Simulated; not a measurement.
**BSiNH (doublet): PBE, BLYP, r2SCAN, B97M-V, PBE0, B3LYP, wB97M-V, B2PLYP over vertical spin and charge gaps, def2-QZVPP**

How well do these functionals follow the top wave-function level for BSiNH (doublet) over vertical spin and charge gaps?

Computed with an electronic-structure code, Gaussian basis. Level: def2-QZVPP, all electrons in the functionals, frozen cores in the correlation of double hybrids and RPA.

Plan: PBE, BLYP, r2SCAN, B97M-V, PBE0, B3LYP, wB97M-V, B2PLYP, at charge 0, doublet; charge 0, quartet; charge 1, singlet; charge 1, triplet.

2 further runs of the same task are left out: 2 set aside as unsound or not needed.

**1. What is computed**

The geometry is a PBE0/def2-TZVP stationary point (not a proven minimum).

4 atoms, charge 0, spin multiplicity 2.

Atoms are counted from 1 here; the program's logs count them from 0.

Bond lengths: N1–B2 1.246 Å, N1–H4 0.993 Å, B2–Si3 1.991 Å. Angles: B2–N1–H4 180.0°, N1–B2–Si3 180.0°.

No dispersion term is added; B97M-V, wB97M-V hold VV10 nonlocal correlation. B3LYP takes the VWN-RPA correlation.

The geometry shown and the zero of energy belong to the point charge 0, doublet. The yardstick, UCCSD(T), and other wave-function levels (R restricted, U unrestricted, valence and pair active spaces) come from earlier runs.

**2. PBE, charge 0, doublet**

Input file in.yaml:

```yaml
crystal:
  periodic: [false, false, false]
  atoms:
    - {symbol: N, position_ang: [0.000000, 0.000000, 0.872300]}
    - {symbol: B, position_ang: [0.000000, 0.000000, -0.373400]}
    - {symbol: Si, position_ang: [0.000000, 0.000000, -2.364200]}
    - {symbol: H, position_ang: [0.000000, 0.000000, 1.865300]}
basis:
  gaussian: {orbitals: "def2-QZVPP.json"}
magnetization: {spin_polarized: true, initial_magnetization: 1}
hamiltonian: {xc: {name: PBE}}
output: {orbitals: {seedname: orbitals}}
```

Run with:

```sh
$ dft run in.yaml --threads 1 --pin off --events-out ev --progress --plain --max-ram 2393MiB
```

The log of the run, shortened:

```text
Functional definition: PBE
  name "PBE"
  cite "Perdew, Burke & Ernzerhof, Phys. Rev. Lett. 77, 3865 (1996) doi:10.1103/PhysRevLett.77.3865"
  parent pbe
[...]
783 factors; their error is unknown
[...]
mean field -10052.32692981 eV, -369.4162009586 hartree, gradient 4.1e-5 eV, S^2 0.755414; 2 other end points of the search recorded, 0 dependent functions left out
reference -10052.32696835 eV, -369.4162023750 hartree; 14, 13 occupied and 200, 201 virtual orbitals, 783 factors
Total energy: -10052.32696835 eV, -369.4162023750 hartree
```

Wall time 11 s (1 thread of Arm Neoverse V2, shared host); peak memory 0.4 GiB.

From the report: ⟨S²⟩ of the determinant 0.755 (pure doublet: 0.75).

**3. PBE, charge 0, quartet**

in.yaml, as its differences from that of step 2:

```diff
@@ -9,3 +9,3 @@
   gaussian: {orbitals: "def2-QZVPP.json"}
-magnetization: {spin_polarized: true, initial_magnetization: 1}
+magnetization: {spin_polarized: true, initial_magnetization: 3}
 hamiltonian: {xc: {name: PBE}}
```

Same command.

The log of the run, shortened:

```text
Functional definition: PBE
  name "PBE"
  cite "Perdew, Burke & Ernzerhof, Phys. Rev. Lett. 77, 3865 (1996) doi:10.1103/PhysRevLett.77.3865"
  parent pbe
[...]
783 factors; their error is unknown
[...]
mean field -10050.91126226 eV, -369.3641761358 hartree, gradient 9.3e-6 eV, S^2 3.751153; 3 other end points of the search recorded, 0 dependent functions left out
reference -10050.91130242 eV, -369.3641776116 hartree; 15, 12 occupied and 199, 202 virtual orbitals, 783 factors
Total energy: -10050.91130242 eV, -369.3641776116 hartree
```

Run time: 14 s. Hardware: 1 thread of Arm Neoverse V2, shared host; peak memory 0.39 GiB.

From the report: ⟨S²⟩ of the determinant 3.751 (pure quartet: 3.75).

From charge 0, doublet: +32.6 kcal/mol.

**4. PBE, charge 1, singlet**

in.yaml, as its differences from that of step 3:

```diff
@@ -9,3 +9,4 @@
   gaussian: {orbitals: "def2-QZVPP.json"}
-magnetization: {spin_polarized: true, initial_magnetization: 3}
+total_charge: 1
+magnetization: {spin_polarized: true, initial_magnetization: 0}
 hamiltonian: {xc: {name: PBE}}
```

The command is unchanged.

The log of the run, shortened:

```text
Functional definition: PBE
  name "PBE"
  cite "Perdew, Burke & Ernzerhof, Phys. Rev. Lett. 77, 3865 (1996) doi:10.1103/PhysRevLett.77.3865"
  parent pbe
[...]
783 factors; their error is unknown
[...]
mean field -10044.50735971 eV, -369.1288370578 hartree, gradient 6.3e-5 eV, S^2 0.000000; 1 other end points of the search recorded, 0 dependent functions left out
reference -10044.50739843 eV, -369.1288384808 hartree; 13, 13 occupied and 201, 201 virtual orbitals, 783 factors
Total energy: -10044.50739843 eV, -369.1288384808 hartree
```

It took 7 s on 1 thread of Arm Neoverse V2, shared host; peak memory 0.25 GiB.

From the report: ⟨S²⟩ of the determinant 0.000 (pure singlet: 0.00).

From charge 0, doublet: +180.3 kcal/mol.

**5. PBE, charge 1, triplet**

in.yaml, as its differences from that of step 4:

```diff
@@ -10,3 +10,3 @@
 total_charge: 1
-magnetization: {spin_polarized: true, initial_magnetization: 0}
+magnetization: {spin_polarized: true, initial_magnetization: 2}
 hamiltonian: {xc: {name: PBE}}
```

The command is unchanged.

The log of the run, shortened:

```text
Functional definition: PBE
  name "PBE"
  cite "Perdew, Burke & Ernzerhof, Phys. Rev. Lett. 77, 3865 (1996) doi:10.1103/PhysRevLett.77.3865"
  parent pbe
[...]
783 factors; their error is unknown
[...]
mean field -10042.63050180 eV, -369.0598638019 hartree, gradient 1.6e-5 eV, S^2 2.020807; 12 other end points of the search recorded, 0 dependent functions left out
reference -10042.63054504 eV, -369.0598653909 hartree; 14, 12 occupied and 200, 202 virtual orbitals, 783 factors
Total energy: -10042.63054504 eV, -369.0598653909 hartree
```

Wall time 38 s (1 thread of Arm Neoverse V2, shared host); peak memory 0.49 GiB.

From the report: ⟨S²⟩ of the determinant 2.021 (pure triplet: 2.00).

From charge 0, doublet: +223.6 kcal/mol.

**6. BLYP, charge 0, doublet**

in.yaml, as its differences from that of step 5:

```diff
@@ -9,5 +9,3 @@
   gaussian: {orbitals: "def2-QZVPP.json"}
-total_charge: 1
-magnetization: {spin_polarized: true, initial_magnetization: 2}
-hamiltonian: {xc: {name: PBE}}
-output: {orbitals: {seedname: orbitals}}
+magnetization: {spin_polarized: true, initial_magnetization: 1}
+hamiltonian: {xc: {name: BLYP}}
```

Same command.

The log of the run, shortened:

```text
Functional definition: BLYP
  name "BLYP"
  cite "Becke, Phys. Rev. A 38, 3098 (1988) doi:10.1103/PhysRevA.38.3098"
  cite "Lee, Yang & Parr, Phys. Rev. B 37, 785 (1988) doi:10.1103/PhysRevB.37.785"
[...]
783 factors; their error is unknown
[...]
mean field -10058.84868050 eV, -369.6558708760 hartree, gradient 1.2e-5 eV, S^2 0.754017; 2 other end points of the search recorded, 0 dependent functions left out
reference -10058.84896058 eV, -369.6558811686 hartree; 14, 13 occupied and 200, 201 virtual orbitals, 783 factors
Total energy: -10058.84896058 eV, -369.6558811686 hartree
```

Run time: 12 s. Hardware: 1 thread of Arm Neoverse V2, shared host; peak memory 0.4 GiB.

From the report: ⟨S²⟩ of the determinant 0.754 (pure doublet: 0.75).

**7. BLYP, charge 0, quartet**

in.yaml, as its differences from that of step 6:

```diff
@@ -9,3 +9,3 @@
   gaussian: {orbitals: "def2-QZVPP.json"}
-magnetization: {spin_polarized: true, initial_magnetization: 1}
+magnetization: {spin_polarized: true, initial_magnetization: 3}
 hamiltonian: {xc: {name: BLYP}}
```

The command is unchanged.

The log of the run, shortened:

```text
Functional definition: BLYP
  name "BLYP"
  cite "Becke, Phys. Rev. A 38, 3098 (1988) doi:10.1103/PhysRevA.38.3098"
  cite "Lee, Yang & Parr, Phys. Rev. B 37, 785 (1988) doi:10.1103/PhysRevB.37.785"
[...]
783 factors; their error is unknown
[...]
mean field -10057.15190260 eV, -369.5935154383 hartree, gradient 2.7e-5 eV, S^2 3.751221; 3 other end points of the search recorded, 0 dependent functions left out
reference -10057.15218011 eV, -369.5935256363 hartree; 15, 12 occupied and 199, 202 virtual orbitals, 783 factors
Total energy: -10057.15218011 eV, -369.5935256363 hartree
```

Run time: 15 s. Hardware: 1 thread of Arm Neoverse V2, shared host; peak memory 0.39 GiB.

From the report: ⟨S²⟩ of the determinant 3.751 (pure quartet: 3.75).

From charge 0, doublet: +39.1 kcal/mol.

**8. BLYP, charge 1, singlet**

in.yaml, as its differences from that of step 7:

```diff
@@ -9,3 +9,4 @@
   gaussian: {orbitals: "def2-QZVPP.json"}
-magnetization: {spin_polarized: true, initial_magnetization: 3}
+total_charge: 1
+magnetization: {spin_polarized: true, initial_magnetization: 0}
 hamiltonian: {xc: {name: BLYP}}
```

Same command.

The log of the run, shortened:

```text
Functional definition: BLYP
  name "BLYP"
  cite "Becke, Phys. Rev. A 38, 3098 (1988) doi:10.1103/PhysRevA.38.3098"
  cite "Lee, Yang & Parr, Phys. Rev. B 37, 785 (1988) doi:10.1103/PhysRevB.37.785"
[...]
783 factors; their error is unknown
[...]
mean field -10051.25764157 eV, -369.3769053406 hartree, gradient 8.6e-6 eV, S^2 0.000000; 1 other end points of the search recorded, 0 dependent functions left out
reference -10051.25792917 eV, -369.3769159096 hartree; 13, 13 occupied and 201, 201 virtual orbitals, 783 factors
Total energy: -10051.25792917 eV, -369.3769159096 hartree
```

It took 7.5 s on 1 thread of Arm Neoverse V2, shared host.

From the report: ⟨S²⟩ of the determinant 0.000 (pure singlet: 0.00).

From charge 0, doublet: +175.1 kcal/mol.

**9. BLYP, charge 1, triplet**

in.yaml, as its differences from that of step 8:

```diff
@@ -10,3 +10,3 @@
 total_charge: 1
-magnetization: {spin_polarized: true, initial_magnetization: 0}
+magnetization: {spin_polarized: true, initial_magnetization: 2}
 hamiltonian: {xc: {name: BLYP}}
```

Launched as before.

The log of the run, shortened:

```text
Functional definition: BLYP
  name "BLYP"
  cite "Becke, Phys. Rev. A 38, 3098 (1988) doi:10.1103/PhysRevA.38.3098"
  cite "Lee, Yang & Parr, Phys. Rev. B 37, 785 (1988) doi:10.1103/PhysRevB.37.785"
[...]
783 factors; their error is unknown
[...]
mean field -10049.19372672 eV, -369.3010578688 hartree, gradient 6.6e-6 eV, S^2 2.011341; 10 other end points of the search recorded, 0 dependent functions left out
reference -10049.19401761 eV, -369.3010685588 hartree; 14, 12 occupied and 200, 202 virtual orbitals, 783 factors
Total energy: -10049.19401761 eV, -369.3010685588 hartree
```

It took 45 s on 1 thread of Arm Neoverse V2, shared host; peak memory 0.54 GiB.

From the report: ⟨S²⟩ of the determinant 2.011 (pure triplet: 2.00).

From charge 0, doublet: +222.6 kcal/mol.

**10. r2SCAN, charge 0, doublet**

in.yaml, as its differences from that of step 9:

```diff
@@ -9,4 +9,3 @@
   gaussian: {orbitals: "def2-QZVPP.json"}
-total_charge: 1
-magnetization: {spin_polarized: true, initial_magnetization: 2}
-hamiltonian: {xc: {name: BLYP}}
+magnetization: {spin_polarized: true, initial_magnetization: 1}
+hamiltonian: {xc: {name: r2SCAN}}
```

Launched as before.

The log of the run, shortened:

```text
Functional definition: r2SCAN
  name "r2SCAN"
  cite "Furness, Kaplan, Ning, Perdew & Sun, J. Phys. Chem. Lett. 11, 8208 (2020) doi:10.1021/acs.jpclett.0c02405"
  cite "Furness, Kaplan, Ning, Perdew & Sun, J. Phys. Chem. Lett. 11, 9248 (2020) doi:10.1021/acs.jpclett.0c03077"
  parent r2scan
[...]
783 factors; their error is unknown
[...]
mean field -10056.95683999 eV, -369.5863470193 hartree, gradient 4.5e-6 eV, S^2 0.761348; 2 other end points of the search recorded, 0 dependent functions left out
reference -10056.95685633 eV, -369.5863476199 hartree; 14, 13 occupied and 200, 201 virtual orbitals, 783 factors
Total energy: -10056.95685633 eV, -369.5863476199 hartree
```

Wall time 36 s (1 thread of Arm Neoverse V2, shared host); peak memory 0.47 GiB.

From the report: ⟨S²⟩ of the determinant 0.761 (pure doublet: 0.75).

**11. r2SCAN, charge 0, quartet**

in.yaml, as its differences from that of step 10:

```diff
@@ -9,3 +9,3 @@
   gaussian: {orbitals: "def2-QZVPP.json"}
-magnetization: {spin_polarized: true, initial_magnetization: 1}
+magnetization: {spin_polarized: true, initial_magnetization: 3}
 hamiltonian: {xc: {name: r2SCAN}}
```

Same command.

The log of the run, shortened:

```text
Functional definition: r2SCAN
  name "r2SCAN"
  cite "Furness, Kaplan, Ning, Perdew & Sun, J. Phys. Chem. Lett. 11, 8208 (2020) doi:10.1021/acs.jpclett.0c02405"
  cite "Furness, Kaplan, Ning, Perdew & Sun, J. Phys. Chem. Lett. 11, 9248 (2020) doi:10.1021/acs.jpclett.0c03077"
  parent r2scan
[...]
783 factors; their error is unknown
[...]
mean field -10055.75565906 eV, -369.5422044343 hartree, gradient 5.4e-5 eV, S^2 3.752430; 0 other end points of the search recorded, 0 dependent functions left out
reference -10055.75567547 eV, -369.5422050375 hartree; 15, 12 occupied and 199, 202 virtual orbitals, 783 factors
Total energy: -10055.75567547 eV, -369.5422050375 hartree
```

It took 14 s on 1 thread of Arm Neoverse V2, shared host; peak memory 0.28 GiB.

From the report: ⟨S²⟩ of the determinant 3.752 (pure quartet: 3.75).

From charge 0, doublet: +27.7 kcal/mol.

**12. r2SCAN, charge 1, singlet**

in.yaml, as its differences from that of step 11:

```diff
@@ -9,3 +9,4 @@
   gaussian: {orbitals: "def2-QZVPP.json"}
-magnetization: {spin_polarized: true, initial_magnetization: 3}
+total_charge: 1
+magnetization: {spin_polarized: true, initial_magnetization: 0}
 hamiltonian: {xc: {name: r2SCAN}}
```

Same command.

The log of the run, shortened:

```text
Functional definition: r2SCAN
  name "r2SCAN"
  cite "Furness, Kaplan, Ning, Perdew & Sun, J. Phys. Chem. Lett. 11, 8208 (2020) doi:10.1021/acs.jpclett.0c02405"
  cite "Furness, Kaplan, Ning, Perdew & Sun, J. Phys. Chem. Lett. 11, 9248 (2020) doi:10.1021/acs.jpclett.0c03077"
  parent r2scan
[...]
783 factors; their error is unknown
[...]
mean field -10048.92910978 eV, -369.2913333757 hartree, gradient 2.9e-5 eV, S^2 0.000000; 2 other end points of the search recorded, 0 dependent functions left out
reference -10048.92912433 eV, -369.2913339103 hartree; 13, 13 occupied and 201, 201 virtual orbitals, 783 factors
Total energy: -10048.92912433 eV, -369.2913339103 hartree
```

Run time: 33 s. Hardware: 1 thread of Arm Neoverse V2, shared host; peak memory 0.47 GiB.

From the report: ⟨S²⟩ of the determinant 0.000 (pure singlet: 0.00).

From charge 0, doublet: +185.1 kcal/mol.

**13. r2SCAN, charge 1, triplet**

in.yaml, as its differences from that of step 12:

```diff
@@ -10,3 +10,3 @@
 total_charge: 1
-magnetization: {spin_polarized: true, initial_magnetization: 0}
+magnetization: {spin_polarized: true, initial_magnetization: 2}
 hamiltonian: {xc: {name: r2SCAN}}
```

Launched as before.

The log of the run, shortened:

```text
Functional definition: r2SCAN
  name "r2SCAN"
  cite "Furness, Kaplan, Ning, Perdew & Sun, J. Phys. Chem. Lett. 11, 8208 (2020) doi:10.1021/acs.jpclett.0c02405"
  cite "Furness, Kaplan, Ning, Perdew & Sun, J. Phys. Chem. Lett. 11, 9248 (2020) doi:10.1021/acs.jpclett.0c03077"
  parent r2scan
[...]
783 factors; their error is unknown
[...]
mean field -10047.28763931 eV, -369.2310104486 hartree, gradient 2.1e-5 eV, S^2 2.036652; 13 other end points of the search recorded, 0 dependent functions left out
reference -10047.28765569 eV, -369.2310110504 hartree; 14, 12 occupied and 200, 202 virtual orbitals, 783 factors
Total energy: -10047.28765569 eV, -369.2310110504 hartree
```

Run time: 1.7 min. Hardware: 1 thread of Arm Neoverse V2, shared host; peak memory 0.58 GiB.

From the report: ⟨S²⟩ of the determinant 2.037 (pure triplet: 2.00).

From charge 0, doublet: +223.0 kcal/mol.

[end of part 1 of 3]
